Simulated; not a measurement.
Cr: computed property card

Cr:
```yaml
crystal:
  lattice:
    - [2.86561, 0.00000, 0.00000]
    - [0.00000, 2.86561, 0.00000]
    - [0.00000, 0.00000, 2.86561]
  atoms:
    - { symbol: Cr, position: [0.00000, 0.00000, 0.00000] }
    - { symbol: Cr, position: [0.50000, 0.50000, 0.50000] }
```

Space group Im-3m (No. 229), bcc (W type); conventional cell a = b = c = 2.866 Å, α = β = γ = 90.00°.

Method: PBE (plane waves, PAW). Structure relaxed to zero pressure with the same functional. Other levels are named where they apply.

### Cell and energy

```json
{
  "volume_per_atom": "11.77 Å³",
  "density": "7.34 g/cm³"
}
```

### Electronic structure

```json
{
  "electronic_character": "metallic (no gap)",
  "Density of states at the Fermi level": "0.31 states/eV per atom (mean over ±0.08 eV)"
}
```

### Magnetism

```json
{
 "magnetic_order": "antiferromagnetic",
 "net_moment": "0.00 μB per atom"
}
```

### Mechanics

```json
{
 "Bulk modulus (Birch–Murnaghan fit)": "182 GPa",
 "Pressure derivative B′": "6.3"
}
```

Measured values beside these (the calculation is for a static lattice, so differences also hold thermal and zero-point effects unless the basis says static lattice):

| quantity | measured | PBE | basis and source |
|---|---|---|---|
| a (Å) | 2.877 | 2.866 | static lattice; 0 K; corrected for temperature and zero-point phonon effects; as given in H. Levämäki, M. P. J. Punkkinen, K. Kokko et al., Physical Review B (2014), arXiv:1402.3671 |
| B₀ (GPa) | 194 | 182 | static lattice; 0 K; corrected for temperature and zero-point phonon effects; sources disagree; as given in H. Levämäki, M. P. J. Punkkinen, K. Kokko et al., Physical Review B (2014), arXiv:1402.3671 |

The PBE relaxation kept the symmetry of its start, as lowered by the spin order. The run started spin-polarised. The final state is antiferromagnetic (corner and body-centre moments opposite), chosen from 4 collinear starts compared on coarse meshes (ties went to the first, and starts can fall back to one state), not a proven ground state. Textbook magnetic order: a spin-density-wave antiferromagnet. Point labels and valley counts follow the cell and symmetry of the run, lower than the named group.

Potentials: the earlier of the program's two PAW sets.
